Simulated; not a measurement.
# AlPNH (triplet): one geometry, many settings

What do other methods and options give for AlPNH (triplet) at this geometry, and how long do they take?

The runs use an electronic-structure code, Gaussian basis; the settings change from run to run.

32 further runs of the same task are left out: 6 for a known fault of the program, 15 that didn't finish, 11 set aside as unsound or not needed.

### Step 1. What is computed

The geometry is a PBE0/def2-TZVP stationary point (not a proven minimum).

4 atoms, charge 0, spin multiplicity 3.

Atoms are counted from 1 here; the program's logs count them from 0.

Bond lengths: Al1–N2 1.771 Å, Al1–H4 1.594 Å, N2–P3 1.530 Å. Angles: N2–Al1–H4 118.3°, Al1–N2–P3 172.0°.

### Step 2. MP2 on ROHF/6-31G

Contents of in.yaml:

```yaml
crystal:
  periodic: [false, false, false]
  atoms:
    - {symbol: Al, position_ang: [0.000000, -0.112704, 1.722124]}
    - {symbol: N, position_ang: [0.000000, 0.075179, -0.038622]}
    - {symbol: P, position_ang: [0.000000, 0.025048, -1.568052]}
    - {symbol: H, position_ang: [0.000000, 1.202529, 2.623060]}
basis:
  gaussian: {orbitals: 6-31G, point_charges: [{charge: 1.00, position_ang: [4.555, 0.498, -0.173]}]}
magnetization: {spin_polarized: false, initial_magnetization: 2}
correlation: {method: mp2, electrons: outside_noble_gas}
accuracy: high
scf: {lower_state_search: off}
```

Started as:

```sh
> dft run in.yaml --threads 1 --pin off --events-out ev --progress --plain --max-ram 2393MiB
```

Output:

```text
Functional definition: HF
  name "HF"
  cite "Fock, Z. Phys. 61, 126 (1930) doi:10.1007/BF01340294"
  parent pbe
  exchange = exact_x
  correlation = 0
these checks for a lower state are left out or cut short: stability, starts, cluster_reference, orbital_swaps, neighbouring_geometries, increment
825 factors; integrals over basis functions are off by at most 3.9e-9 eV
mean field evaluation 1: about -17344.6425 eV, gradient 3.2e1 eV
mean field evaluation 2: about -17344.6513 eV, gradient 3.2e1 eV
mean field evaluation 4: about -17347.9425 eV, gradient 3.7e0 eV
mean field evaluation 8: about -17348.1708 eV, gradient 2.2e-1 eV
mean field -17348.17202109 eV, -637.5335627617 hartree, gradient 7.1e-8 eV, S^2 2.000000; 0 other end points of the search recorded, 0 dependent functions left out
11 core orbitals not correlated: weight in the atoms' cores, before any rotation towards them, 1.000 or more for the frozen orbitals, at most 0.000 for the correlated occupied ones
reference -17348.17202109 eV, -637.5335627617 hartree; 8, 6 occupied and 18, 20 virtual orbitals, 825 factors
second order -5.34353684 eV of doubles, -0.03952418 eV of singles
Total energy: -17353.55508210 eV, -637.7313866052 hartree
Checks for a lower state left out: stability, starts, cluster_reference, orbital_swaps, neighbouring_geometries, increment
```

It took 2.5 s on 1 thread of Intel Xeon at 2.50GHz, shared host.

### Step 3. BCCD on ROHF/6-31G*

Contents of in.yaml:

```yaml
crystal:
  periodic: [false, false, false]
  atoms:
    - {symbol: Al, position_ang: [0.000000, -0.112704, 1.722124]}
    - {symbol: N, position_ang: [0.000000, 0.075179, -0.038622]}
    - {symbol: P, position_ang: [0.000000, 0.025048, -1.568052]}
    - {symbol: H, position_ang: [0.000000, 1.202529, 2.623060]}
basis:
  gaussian: {orbitals: "6-31G*"}
magnetization: {spin_polarized: false, initial_magnetization: 2}
correlation: {method: bccd, electrons: outside_noble_gas}
scf: {omitted_lower_state_checks: [cluster_reference]}
```

The command is unchanged.

Output (excerpt; [...] marks lines left out):

```text
Functional definition: HF
  name "HF"
  cite "Fock, Z. Phys. 61, 126 (1930) doi:10.1007/BF01340294"
  parent pbe
[...]
501 factors; integrals over basis functions are off by at most 6.9e-4 eV
[...]
mean field -17350.32207646 eV, -637.6125758391 hartree, gradient 2.1e-6 eV, S^2 2.000000; 7 other end points of the search recorded, 0 dependent functions left out
11 core orbitals not correlated: weight in the atoms' cores, before any rotation towards them, 1.000 or more for the frozen orbitals, at most 0.000 for the correlated occupied ones
reference -17350.32207646 eV, -637.6125758391 hartree; 8, 6 occupied and 36, 38 virtual orbitals, 501 factors
second order -8.13831205 eV of doubles, -0.07803020 eV of singles
cycle   1  -8.29419480 eV  change   -7.6e-2 eV  update   1.1e-1
[...]
cycle  16  -8.75298037 eV  change   -2.6e-6 eV  update   4.7e-6
Total energy: -17359.07505683 eV, -637.9342419347 hartree
Checks for a lower state left out: cluster_reference
```

It took 14 s on 1 thread of Intel Xeon at 2.50GHz, shared host.

From the report: correlation -8.7530 eV; largest double amplitude 0.06.

### Step 4. MP2 on UHF/cc-pVDZ

Contents of in.yaml:

```yaml
crystal:
  periodic: [false, false, false]
  atoms:
    - {symbol: Al, position_ang: [0.000000, -0.112704, 1.722124]}
    - {symbol: N, position_ang: [0.000000, 0.075179, -0.038622]}
    - {symbol: P, position_ang: [0.000000, 0.025048, -1.568052]}
    - {symbol: H, position_ang: [0.000000, 1.202529, 2.623060]}
basis:
  gaussian: {orbitals: cc-pVDZ, point_charges: [{charge: -1.00, position_ang: [3.729, -0.229, -0.716]}]}
magnetization: {spin_polarized: true, initial_magnetization: 2}
correlation: {method: mp2, electrons: valence}
output: {forces: true}
```

Same command.

Output (excerpt; [...] marks lines left out):

```text
Functional definition: HF
  name "HF"
  cite "Fock, Z. Phys. 61, 126 (1930) doi:10.1007/BF01340294"
  parent pbe
[...]
552 factors; integrals over basis functions are off by at most 1.0e-3 eV
[...]
mean field -17351.51426189 eV, -637.6563878455 hartree, gradient 1.7e-6 eV, S^2 2.264438; 7 other end points of the search recorded, 0 dependent functions left out
11 core orbitals not correlated: weight in the atoms' cores, before any rotation towards them, 1.000 or more for the frozen orbitals, at most 0.000 for the correlated occupied ones
reference -17351.51426189 eV, -637.6563878455 hartree; 8, 6 occupied and 36, 38 virtual orbitals, 552 factors
second order -7.84361418 eV of doubles, -0.00000000 eV of singles
[...]
Total energy: -17359.35787607 eV, -637.9446353501 hartree
Atom 0 at     0.000000    -0.112704     1.722124 Å, force     0.233010    -0.123553     0.378583 eV/Å
Atom 1 at     0.000000     0.075179    -0.038622 Å, force    -0.496102    -0.120064    -3.567770 eV/Å
Atom 2 at     0.000000     0.025048    -1.568052 Å, force     0.332420     0.122522     3.049923 eV/Å
Atom 3 at     0.000000     1.202529     2.623060 Å, force     0.002126     0.130833     0.151085 eV/Å
Dipole moment:     0.298930    -0.151194    -0.571836 e Å
```

Run time: 16 s. Hardware: 1 thread of Intel Xeon at 2.50GHz, shared host.

From the report: ⟨S²⟩ of the determinant 2.264 (pure triplet: 2.00).

### Step 5. CCSDT on ROHF/6-31G

Contents of in.yaml:

```yaml
crystal:
  periodic: [false, false, false]
  atoms:
    - {symbol: Al, position_ang: [0.000000, -0.112704, 1.722124]}
    - {symbol: N, position_ang: [0.000000, 0.075179, -0.038622]}
    - {symbol: P, position_ang: [0.000000, 0.025048, -1.568052]}
    - {symbol: H, position_ang: [0.000000, 1.202529, 2.623060]}
basis:
  gaussian: {orbitals: 6-31G, fitting: {mean_field: def2-universal-jkfit}}
magnetization: {spin_polarized: false, initial_magnetization: 2}
correlation: {method: ccsdt, electrons: outside_noble_gas}
scf: {lower_state_search: full}
```

The command is unchanged.

Output (excerpt; [...] marks lines left out):

```text
Functional definition: HF
  name "HF"
  cite "Fock, Z. Phys. 61, 126 (1930) doi:10.1007/BF01340294"
  parent pbe
[...]
351 factors; integrals over basis functions are off by at most 9.8e-2 eV
[...]
mean field -17348.10724591 eV, -637.5311823179 hartree, gradient 1.6e-6 eV, S^2 2.000000; 16 other end points of the search recorded, 0 dependent functions left out
[...]
determinant -17348.10724591 eV, -637.5311823179 hartree, with singles and doubles -17353.82760974 eV, -637.7414018113 hartree
determinant -17347.75428744 eV, -637.5182113332 hartree, with singles and doubles -17353.25690124 eV, -637.7204286605 hartree
determinant -17345.06030538 eV, -637.4192093187 hartree, with singles and doubles -17351.37907253 eV, -637.6514197283 hartree
determinant -17344.97215844 eV, -637.4159699783 hartree, with singles and doubles -17350.77977033 eV, -637.6293957785 hartree
determinant -17344.79381797 eV, -637.4094160869 hartree, with singles and doubles -17351.28177987 eV, -637.6478442891 hartree
11 core orbitals not correlated: weight in the atoms' cores, before any rotation towards them, 1.000 or more for the frozen orbitals, at most 0.000 for the correlated occupied ones
reference -17348.10724591 eV, -637.5311823179 hartree; 8, 6 occupied and 18, 20 virtual orbitals, 351 factors
second order -5.34482658 eV of doubles, -0.03911585 eV of singles
cycle   1  -5.23456495 eV  change    1.5e-1 eV  update   1.3e-1
[...]
cycle  20  -5.97128109 eV  change   -3.1e-7 eV  update   1.6e-6
Total energy: -17354.07852700 eV, -637.7506228503 hartree
```

It took 41 s on 1 thread of Intel Xeon at 2.50GHz, shared host.

From the report: correlation -5.9713 eV; T1 0.042; largest double amplitude 0.09.

### Step 6. CCSD on UHF/cc-pVDZ

Contents of in.yaml:

```yaml
crystal:
  periodic: [false, false, false]
  atoms:
    - {symbol: Al, position_ang: [0.000000, -0.112704, 1.722124]}
    - {symbol: N, position_ang: [0.000000, 0.075179, -0.038622]}
    - {symbol: P, position_ang: [0.000000, 0.025048, -1.568052]}
    - {symbol: H, position_ang: [0.000000, 1.202529, 2.623060]}
basis:
  gaussian: {orbitals: cc-pVDZ, fitting: {mean_field: def2-universal-jkfit}}
magnetization: {spin_polarized: true, initial_magnetization: 2}
correlation: {method: ccsd, electrons: outside_noble_gas, diis_vectors: 1}
```

The command is unchanged.

Output (excerpt; [...] marks lines left out):

```text
Functional definition: HF
  name "HF"
  cite "Fock, Z. Phys. 61, 126 (1930) doi:10.1007/BF01340294"
  parent pbe
[...]
351 factors; integrals over basis functions are off by at most 4.0e-1 eV
[...]
mean field -17351.38976330 eV, -637.6518126069 hartree, gradient 2.4e-6 eV, S^2 2.250954; 18 other end points of the search recorded, 0 dependent functions left out
determinant -17351.38976330 eV, -637.6518126069 hartree, with singles and doubles -17360.28914940 eV, -637.9788590138 hartree
determinant -17351.01971844 eV, -637.6382137091 hartree, with singles and doubles -17359.83354362 eV, -637.9621158101 hartree
determinant -17349.22713110 eV, -637.5723373395 hartree, with singles and doubles -17357.06063758 eV, -637.8602133929 hartree
determinant -17349.00800830 eV, -637.5642847250 hartree, with singles and doubles -17358.55925053 eV, -637.9152864029 hartree
[...]
determinant -17348.23248759 eV, -637.5357848645 hartree, with singles and doubles -17355.92191090 eV, -637.8183659593 hartree
determinant -17348.14173510 eV, -637.5324497721 hartree, with singles and doubles -17357.53996249 eV, -637.8778282584 hartree
determinant -17351.38976330 eV, -637.6518126069 hartree, with singles and doubles -17360.29528646 eV, -637.9790845465 hartree
determinant -17351.01971844 eV, -637.6382137091 hartree, with singles and doubles -17359.83375703 eV, -637.9621236531 hartree
11 core orbitals not correlated: weight in the atoms' cores, before any rotation towards them, 1.000 or more for the frozen orbitals, at most 0.000 for the correlated occupied ones
reference -17351.38976330 eV, -637.6518126069 hartree; 8, 6 occupied and 36, 38 virtual orbitals, 351 factors
second order -7.85297907 eV of doubles, -0.00000000 eV of singles
cycle   1  -8.90552100 eV  change    2.2e-6 eV  update   2.7e-6
Total energy: -17360.29528431 eV, -637.9790844675 hartree
```

Wall time 59 s (1 thread of Intel Xeon at 2.50GHz, shared host).

From the report: ⟨S²⟩ of the determinant 2.251 (pure triplet: 2.00); correlation -8.9055 eV; T1 0.054; largest double amplitude 0.08.

### Step 7. The runs in one table

Where basis and cores are those of an earlier UCCSDT(Q)/cc-pVDZ run (-17360.7709 eV), and the state is the same kind, the miss against it is given.

| level | correlated | functions | energy (eV) | from UCCSDT(Q) (meV) | time |
| --- | --- | --- | --- | --- | --- |
| MP2 on ROHF/6-31G (beside a point charge) | outside noble gas | 37 | -17353.5551 |  | 2.5 s |
| BCCD on ROHF/6-31G* | outside noble gas | 55 | -17359.0751 |  | 14 s |
| MP2 on UHF/cc-pVDZ (beside a point charge) | valence | 55 | -17359.3579 |  | 16 s |
| CCSDT on ROHF/6-31G | outside noble gas | 37 | -17354.0785 |  | 41 s |
| CCSD on UHF/cc-pVDZ | outside noble gas | 55 | -17360.2953 | 475.6 | 59 s |

### Step 8. Summary of results

```
quantity                                             value
    runs                                                 5
quickest  MP2 on ROHF/6-31G (beside a point charge), 2.5 s
 slowest                         CCSD on UHF/cc-pVDZ, 59 s
```

**Reading.** Total energies in different bases, with other cores or another treatment of relativity can't be set against each other. CCSD on UHF/cc-pVDZ took 24 times as long as MP2 on ROHF/6-31G (beside a point charge); the jobs differ in more than the method.
